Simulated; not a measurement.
# HS₂ (doublet): PBE, BLYP, r2SCAN, B97M-V, PBE0, B3LYP, wB97M-V, B2PLYP over vertical spin and charge gaps, def2-QZVPP, part 2 of 3

Gaussian basis; def2-QZVPP, all electrons in the functionals, frozen cores in the correlation of double hybrids and RPA. Earlier steps stand in the parts before.

## 14. B97M-V, charge 0, doublet

File in.yaml:

```yaml
crystal:
  periodic: [false, false, false]
  atoms:
    - {symbol: S, position_ang: [0.000000, -0.071294, 0.956654]}
    - {symbol: S, position_ang: [0.000000, 0.032394, -0.997818]}
    - {symbol: H, position_ang: [0.000000, 1.237507, 1.309550]}
basis:
  gaussian: {orbitals: "def2-QZVPP.json"}
magnetization: {spin_polarized: true, initial_magnetization: 1}
hamiltonian: {xc: {name: B97M-V}}
```

Command:

```bash
$ dft run in.yaml --threads 1 --pin off --events-out ev --progress --plain --max-ram 2393MiB
```

What it wrote, cut to the lines that bear on the results:

```text
Functional definition: B97M-V
  name "B97M-V"
  cite "Mardirossian & Head-Gordon, J. Chem. Phys. 142, 074111 (2015) doi:10.1063/1.4907719"
  cite "Becke, J. Chem. Phys. 107, 8554 (1997) doi:10.1063/1.475007"
  cite "Vydrov & Van Voorhis, J. Chem. Phys. 133, 244103 (2010) doi:10.1063/1.3521275"
  # Of w^i u^j: cxij and so on, Table III.
[...]
  gx(w, u) = cx00 + cx01*u + cx02*u^2 + (cx10 + cx11*u)*w
[...]
  gos(w, u) = cos00 + cos01*u + cos03*u^3 + cos10*w + cos32*w^3*u^2
[...]
      + integral(e_c_pw_mod_opposite_spin*gos(b97_w_opposite, b97_u_opposite)) + vv10(b, c)
714 factors; their error is unknown
[...]
mean field -21682.26995656 eV, -796.8087241332 hartree, gradient 6.0e-5 eV, S^2 0.754590; 4 other end points of the search recorded, 0 dependent functions left out
reference -21682.27000197 eV, -796.8087258020 hartree; 17, 16 occupied and 153, 154 virtual orbitals, 714 factors
Total energy: -21682.27000197 eV, -796.8087258020 hartree
```

It took 30 s on 1 thread of Arm Neoverse V1, shared host; peak memory 0.36 GiB.

From the report: ⟨S²⟩ of the determinant 0.755 (pure doublet: 0.75).

## 15. B97M-V, charge 0, quartet

Changes to in.yaml since step 14:

```diff
@@ -8,3 +8,3 @@
   gaussian: {orbitals: "def2-QZVPP.json"}
-magnetization: {spin_polarized: true, initial_magnetization: 1}
+magnetization: {spin_polarized: true, initial_magnetization: 3}
 hamiltonian: {xc: {name: B97M-V}}
```

Launched as before.

What it wrote, cut to the lines that bear on the results:

```text
Functional definition: B97M-V
  name "B97M-V"
  cite "Mardirossian & Head-Gordon, J. Chem. Phys. 142, 074111 (2015) doi:10.1063/1.4907719"
  cite "Becke, J. Chem. Phys. 107, 8554 (1997) doi:10.1063/1.475007"
  cite "Vydrov & Van Voorhis, J. Chem. Phys. 133, 244103 (2010) doi:10.1063/1.3521275"
  # Of w^i u^j: cxij and so on, Table III.
[...]
  gx(w, u) = cx00 + cx01*u + cx02*u^2 + (cx10 + cx11*u)*w
[...]
  gos(w, u) = cos00 + cos01*u + cos03*u^3 + cos10*w + cos32*w^3*u^2
[...]
      + integral(e_c_pw_mod_opposite_spin*gos(b97_w_opposite, b97_u_opposite)) + vv10(b, c)
714 factors; their error is unknown
[...]
mean field -21678.01436446 eV, -796.6523340079 hartree, gradient 3.7e-5 eV, S^2 3.757263; 1 other end points of the search recorded, 0 dependent functions left out
reference -21678.01441055 eV, -796.6523357019 hartree; 18, 15 occupied and 152, 155 virtual orbitals, 714 factors
Total energy: -21678.01441055 eV, -796.6523357019 hartree
```

Wall time 21 s (1 thread of Arm Neoverse V1, shared host); peak memory 0.34 GiB.

From the report: ⟨S²⟩ of the determinant 3.757 (pure quartet: 3.75).

From charge 0, doublet: +4.256 eV.

## 16. B97M-V, charge 1, singlet

Changes to in.yaml since step 15:

```diff
@@ -8,3 +8,4 @@
   gaussian: {orbitals: "def2-QZVPP.json"}
-magnetization: {spin_polarized: true, initial_magnetization: 3}
+total_charge: 1
+magnetization: {spin_polarized: true, initial_magnetization: 0}
 hamiltonian: {xc: {name: B97M-V}}
```

Launched as before.

What it wrote, cut to the lines that bear on the results:

```text
Functional definition: B97M-V
  name "B97M-V"
  cite "Mardirossian & Head-Gordon, J. Chem. Phys. 142, 074111 (2015) doi:10.1063/1.4907719"
  cite "Becke, J. Chem. Phys. 107, 8554 (1997) doi:10.1063/1.475007"
  cite "Vydrov & Van Voorhis, J. Chem. Phys. 133, 244103 (2010) doi:10.1063/1.3521275"
  # Of w^i u^j: cxij and so on, Table III.
[...]
  gx(w, u) = cx00 + cx01*u + cx02*u^2 + (cx10 + cx11*u)*w
[...]
  gos(w, u) = cos00 + cos01*u + cos03*u^3 + cos10*w + cos32*w^3*u^2
[...]
      + integral(e_c_pw_mod_opposite_spin*gos(b97_w_opposite, b97_u_opposite)) + vv10(b, c)
714 factors; their error is unknown
[...]
mean field -21672.80586995 eV, -796.4609253652 hartree, gradient 1.7e-5 eV, S^2 0.382057; 13 other end points of the search recorded, 0 dependent functions left out
reference -21672.80591940 eV, -796.4609271825 hartree; 16, 16 occupied and 154, 154 virtual orbitals, 714 factors
Total energy: -21672.80591940 eV, -796.4609271825 hartree
```

It took 84 s on 1 thread of Arm Neoverse V1, shared host; peak memory 0.44 GiB.

From the report: ⟨S²⟩ of the determinant 0.382 (pure singlet: 0.00).

From charge 0, doublet: +9.464 eV.

## 17. B97M-V, charge 1, triplet

Changes to in.yaml since step 16:

```diff
@@ -9,3 +9,3 @@
 total_charge: 1
-magnetization: {spin_polarized: true, initial_magnetization: 0}
+magnetization: {spin_polarized: true, initial_magnetization: 2}
 hamiltonian: {xc: {name: B97M-V}}
```

Same command.

What it wrote, cut to the lines that bear on the results:

```text
Functional definition: B97M-V
  name "B97M-V"
  cite "Mardirossian & Head-Gordon, J. Chem. Phys. 142, 074111 (2015) doi:10.1063/1.4907719"
  cite "Becke, J. Chem. Phys. 107, 8554 (1997) doi:10.1063/1.475007"
  cite "Vydrov & Van Voorhis, J. Chem. Phys. 133, 244103 (2010) doi:10.1063/1.3521275"
  # Of w^i u^j: cxij and so on, Table III.
[...]
  gx(w, u) = cx00 + cx01*u + cx02*u^2 + (cx10 + cx11*u)*w
[...]
  gos(w, u) = cos00 + cos01*u + cos03*u^3 + cos10*w + cos32*w^3*u^2
[...]
      + integral(e_c_pw_mod_opposite_spin*gos(b97_w_opposite, b97_u_opposite)) + vv10(b, c)
714 factors; their error is unknown
[...]
mean field -21672.66130742 eV, -796.4556127901 hartree, gradient 2.2e-5 eV, S^2 2.008070; 0 other end points of the search recorded, 0 dependent functions left out
reference -21672.66135773 eV, -796.4556146390 hartree; 17, 15 occupied and 153, 155 virtual orbitals, 714 factors
Total energy: -21672.66135773 eV, -796.4556146390 hartree
```

It took 15 s on 1 thread of Arm Neoverse V1, shared host; peak memory 0.25 GiB.

From the report: ⟨S²⟩ of the determinant 2.008 (pure triplet: 2.00).

From charge 0, doublet: +9.609 eV.

## 18. PBE0, charge 0, doublet

Changes to in.yaml since step 17:

```diff
@@ -8,4 +8,4 @@
   gaussian: {orbitals: "def2-QZVPP.json"}
-total_charge: 1
-magnetization: {spin_polarized: true, initial_magnetization: 2}
-hamiltonian: {xc: {name: B97M-V}}
+magnetization: {spin_polarized: true, initial_magnetization: 1}
+hamiltonian: {xc: {name: PBE0}}
+output: {orbitals: {seedname: orbitals}}
```

Same command.

What it wrote, cut to the lines that bear on the results:

```text
Functional definition: PBE0
  name "PBE0"
  cite "Adamo & Barone, J. Chem. Phys. 110, 6158 (1999) doi:10.1063/1.478522"
  cite "Perdew, Burke & Ernzerhof, Phys. Rev. Lett. 77, 3865 (1996) doi:10.1103/PhysRevLett.77.3865"
  parent pbe
[...]
810 factors; their error is unknown
[...]
mean field -21680.34722761 eV, -796.7380651475 hartree, gradient 3.3e-5 eV, S^2 0.756585; 1 other end points of the search recorded, 0 dependent functions left out
reference -21680.34725082 eV, -796.7380660004 hartree; 17, 16 occupied and 153, 154 virtual orbitals, 810 factors
Total energy: -21680.34725082 eV, -796.7380660004 hartree
```

It took 6 s on 1 thread of Arm Neoverse V1, shared host; peak memory 0.31 GiB.

From the report: ⟨S²⟩ of the determinant 0.757 (pure doublet: 0.75).

## 19. PBE0, charge 0, quartet

Changes to in.yaml since step 18:

```diff
@@ -8,3 +8,3 @@
   gaussian: {orbitals: "def2-QZVPP.json"}
-magnetization: {spin_polarized: true, initial_magnetization: 1}
+magnetization: {spin_polarized: true, initial_magnetization: 3}
 hamiltonian: {xc: {name: PBE0}}
```

Same command.

What it wrote, cut to the lines that bear on the results:

```text
Functional definition: PBE0
  name "PBE0"
  cite "Adamo & Barone, J. Chem. Phys. 110, 6158 (1999) doi:10.1063/1.478522"
  cite "Perdew, Burke & Ernzerhof, Phys. Rev. Lett. 77, 3865 (1996) doi:10.1103/PhysRevLett.77.3865"
  parent pbe
[...]
810 factors; their error is unknown
[...]
mean field -21676.19190111 eV, -796.5853597152 hartree, gradient 2.4e-5 eV, S^2 3.760027; 2 other end points of the search recorded, 0 dependent functions left out
reference -21676.19192510 eV, -796.5853605968 hartree; 18, 15 occupied and 152, 155 virtual orbitals, 810 factors
Total energy: -21676.19192510 eV, -796.5853605968 hartree
```

Wall time 8 s (1 thread of Arm Neoverse V1, shared host); peak memory 0.31 GiB.

From the report: ⟨S²⟩ of the determinant 3.760 (pure quartet: 3.75).

From charge 0, doublet: +4.155 eV.

## 20. PBE0, charge 1, singlet

Changes to in.yaml since step 19:

```diff
@@ -8,3 +8,4 @@
   gaussian: {orbitals: "def2-QZVPP.json"}
-magnetization: {spin_polarized: true, initial_magnetization: 3}
+total_charge: 1
+magnetization: {spin_polarized: true, initial_magnetization: 0}
 hamiltonian: {xc: {name: PBE0}}
```

Same command.

What it wrote, cut to the lines that bear on the results:

```text
Functional definition: PBE0
  name "PBE0"
  cite "Adamo & Barone, J. Chem. Phys. 110, 6158 (1999) doi:10.1063/1.478522"
  cite "Perdew, Burke & Ernzerhof, Phys. Rev. Lett. 77, 3865 (1996) doi:10.1103/PhysRevLett.77.3865"
  parent pbe
[...]
810 factors; their error is unknown
[...]
mean field -21670.88994999 eV, -796.3905166053 hartree, gradient 1.9e-5 eV, S^2 0.560305; 7 other end points of the search recorded, 0 dependent functions left out
reference -21670.88997549 eV, -796.3905175424 hartree; 16, 16 occupied and 154, 154 virtual orbitals, 810 factors
Total energy: -21670.88997549 eV, -796.3905175424 hartree
```

It took 23 s on 1 thread of Arm Neoverse V1, shared host; peak memory 0.43 GiB.

From the report: ⟨S²⟩ of the determinant 0.560 (pure singlet: 0.00). The determinant is far from a pure spin state, so its energy mixes those of several spin states (harmless only where they are near-degenerate, as at dissociation).

From charge 0, doublet: +9.457 eV.

## 21. PBE0, charge 1, triplet

Changes to in.yaml since step 20:

```diff
@@ -9,3 +9,3 @@
 total_charge: 1
-magnetization: {spin_polarized: true, initial_magnetization: 0}
+magnetization: {spin_polarized: true, initial_magnetization: 2}
 hamiltonian: {xc: {name: PBE0}}
```

Same command.

What it wrote, cut to the lines that bear on the results:

```text
Functional definition: PBE0
  name "PBE0"
  cite "Adamo & Barone, J. Chem. Phys. 110, 6158 (1999) doi:10.1063/1.478522"
  cite "Perdew, Burke & Ernzerhof, Phys. Rev. Lett. 77, 3865 (1996) doi:10.1103/PhysRevLett.77.3865"
  parent pbe
[...]
810 factors; their error is unknown
[...]
mean field -21670.80293519 eV, -796.3873188703 hartree, gradient 3.7e-5 eV, S^2 2.011060; 0 other end points of the search recorded, 0 dependent functions left out
reference -21670.80296134 eV, -796.3873198314 hartree; 17, 15 occupied and 153, 155 virtual orbitals, 810 factors
Total energy: -21670.80296134 eV, -796.3873198314 hartree
```

It took 5.5 s on 1 thread of Arm Neoverse V1, shared host; peak memory 0.31 GiB.

From the report: ⟨S²⟩ of the determinant 2.011 (pure triplet: 2.00).

From charge 0, doublet: +9.544 eV.

## 22. B3LYP, charge 0, doublet

File in.yaml:

```yaml
crystal:
  periodic: [false, false, false]
  atoms:
    - {symbol: S, position_ang: [0.000000, -0.071294, 0.956654]}
    - {symbol: S, position_ang: [0.000000, 0.032394, -0.997818]}
    - {symbol: H, position_ang: [0.000000, 1.237507, 1.309550]}
basis:
  gaussian: {orbitals: "def2-QZVPP.json"}
magnetization: {spin_polarized: true, initial_magnetization: 1}
hamiltonian: {xc: {name: B3LYP}}
```

Same command.

What it wrote, cut to the lines that bear on the results:

```text
Functional definition: B3LYP
  name "B3LYP"
  cite "Stephens, Devlin, Chabalowski & Frisch, J. Phys. Chem. 98, 11623 (1994) doi:10.1021/j100096a001"
  cite "Becke, Phys. Rev. A 38, 3098 (1988) doi:10.1103/PhysRevA.38.3098"
  cite "Lee, Yang & Parr, Phys. Rev. B 37, 785 (1988) doi:10.1103/PhysRevB.37.785"
  cite "Vosko, Wilk & Nusair, Can. J. Phys. 58, 1200 (1980) doi:10.1139/p80-159"
[...]
760 factors; their error is unknown
[...]
mean field -21688.95791503 eV, -797.0545020736 hartree, gradient 1.5e-5 eV, S^2 0.755104; 1 other end points of the search recorded, 0 dependent functions left out
reference -21688.95810420 eV, -797.0545090256 hartree; 17, 16 occupied and 153, 154 virtual orbitals, 760 factors
Total energy: -21688.95810420 eV, -797.0545090256 hartree
```

It took 6 s on 1 thread of Arm Neoverse V1, shared host; peak memory 0.31 GiB.

From the report: ⟨S²⟩ of the determinant 0.755 (pure doublet: 0.75).

## 23. B3LYP, charge 0, quartet

Changes to in.yaml since step 22:

```diff
@@ -8,3 +8,3 @@
   gaussian: {orbitals: "def2-QZVPP.json"}
-magnetization: {spin_polarized: true, initial_magnetization: 1}
+magnetization: {spin_polarized: true, initial_magnetization: 3}
 hamiltonian: {xc: {name: B3LYP}}
```

Launched as before.

What it wrote, cut to the lines that bear on the results:

```text
Functional definition: B3LYP
  name "B3LYP"
  cite "Stephens, Devlin, Chabalowski & Frisch, J. Phys. Chem. 98, 11623 (1994) doi:10.1021/j100096a001"
  cite "Becke, Phys. Rev. A 38, 3098 (1988) doi:10.1103/PhysRevA.38.3098"
  cite "Lee, Yang & Parr, Phys. Rev. B 37, 785 (1988) doi:10.1103/PhysRevB.37.785"
  cite "Vosko, Wilk & Nusair, Can. J. Phys. 58, 1200 (1980) doi:10.1139/p80-159"
[...]
760 factors; their error is unknown
[...]
mean field -21684.75740577 eV, -796.9001362055 hartree, gradient 4.6e-5 eV, S^2 3.757866; 2 other end points of the search recorded, 0 dependent functions left out
reference -21684.75759182 eV, -796.9001430428 hartree; 18, 15 occupied and 152, 155 virtual orbitals, 760 factors
Total energy: -21684.75759182 eV, -796.9001430428 hartree
```

It took 8 s on 1 thread of Arm Neoverse V1, shared host; peak memory 0.31 GiB.

From the report: ⟨S²⟩ of the determinant 3.758 (pure quartet: 3.75).

From charge 0, doublet: +4.201 eV.

## 24. B3LYP, charge 1, singlet

Changes to in.yaml since step 23:

```diff
@@ -8,3 +8,4 @@
   gaussian: {orbitals: "def2-QZVPP.json"}
-magnetization: {spin_polarized: true, initial_magnetization: 3}
+total_charge: 1
+magnetization: {spin_polarized: true, initial_magnetization: 0}
 hamiltonian: {xc: {name: B3LYP}}
```

The command is unchanged.

What it wrote, cut to the lines that bear on the results:

```text
Functional definition: B3LYP
  name "B3LYP"
  cite "Stephens, Devlin, Chabalowski & Frisch, J. Phys. Chem. 98, 11623 (1994) doi:10.1021/j100096a001"
  cite "Becke, Phys. Rev. A 38, 3098 (1988) doi:10.1103/PhysRevA.38.3098"
  cite "Lee, Yang & Parr, Phys. Rev. B 37, 785 (1988) doi:10.1103/PhysRevB.37.785"
  cite "Vosko, Wilk & Nusair, Can. J. Phys. 58, 1200 (1980) doi:10.1139/p80-159"
[...]
760 factors; their error is unknown
[...]
mean field -21679.54161817 eV, -796.7084595467 hartree, gradient 3.4e-5 eV, S^2 0.485353; 7 other end points of the search recorded, 0 dependent functions left out
reference -21679.54181616 eV, -796.7084668226 hartree; 16, 16 occupied and 154, 154 virtual orbitals, 760 factors
Total energy: -21679.54181616 eV, -796.7084668226 hartree
```

Wall time 18 s (1 thread of Arm Neoverse V1, shared host); peak memory 0.33 GiB.

From the report: ⟨S²⟩ of the determinant 0.485 (pure singlet: 0.00).

From charge 0, doublet: +9.416 eV.

## 25. B3LYP, charge 1, triplet

Changes to in.yaml since step 24:

```diff
@@ -9,3 +9,3 @@
 total_charge: 1
-magnetization: {spin_polarized: true, initial_magnetization: 0}
+magnetization: {spin_polarized: true, initial_magnetization: 2}
 hamiltonian: {xc: {name: B3LYP}}
```

Same command.

What it wrote, cut to the lines that bear on the results:

```text
Functional definition: B3LYP
  name "B3LYP"
  cite "Stephens, Devlin, Chabalowski & Frisch, J. Phys. Chem. 98, 11623 (1994) doi:10.1021/j100096a001"
  cite "Becke, Phys. Rev. A 38, 3098 (1988) doi:10.1103/PhysRevA.38.3098"
  cite "Lee, Yang & Parr, Phys. Rev. B 37, 785 (1988) doi:10.1103/PhysRevB.37.785"
  cite "Vosko, Wilk & Nusair, Can. J. Phys. 58, 1200 (1980) doi:10.1139/p80-159"
[...]
760 factors; their error is unknown
[...]
mean field -21679.37529774 eV, -796.7023473836 hartree, gradient 3.7e-5 eV, S^2 2.008582; 0 other end points of the search recorded, 0 dependent functions left out
reference -21679.37549702 eV, -796.7023547071 hartree; 17, 15 occupied and 153, 155 virtual orbitals, 760 factors
Total energy: -21679.37549702 eV, -796.7023547071 hartree
```

It took 6 s on 1 thread of Arm Neoverse V1, shared host; peak memory 0.3 GiB.

From the report: ⟨S²⟩ of the determinant 2.009 (pure triplet: 2.00).

From charge 0, doublet: +9.583 eV.

(Continued in part 3 of 3.)
